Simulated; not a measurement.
With plane-wave PAW PBE, TiAl in the L1₀ or tetragonal B2 structure (P4/mmm) relaxes to a = 2.822 Å, c = 4.077 Å. Ti has 12 nearest neighbours from 2.82 Å (cuboctahedral); Al has 12 nearest neighbours from 2.82 Å (cuboctahedral). Its formation energy from the elements is -0.40 eV/atom, with no fitted shifts.

Electronic character: metallic (no gap).

Measured, for comparison: c (Å) 4.077 [temperature not stated; as given in Rajendra R. Zope, Y. Mishin, Physical review. B, Condensed matter (2003), arXiv:cond-mat/0306298] against 4.077; ΔH_f (eV/atom) -0.38 [temperature not stated; as given in Rajendra R. Zope, Y. Mishin, Physical review. B, Condensed matter (2003), arXiv:cond-mat/0306298] against -0.40. The calculation is for a static lattice.

The cell was relaxed with PBE under the symmetry of its start. No spin polarisation was allowed. Axis ratios of metals converge slowly with the k-mesh, so a and c are less sure than the volume. The references are the lowest solids computed at this level, not always the standard phases.

Potentials: the later of the program's two PAW sets.
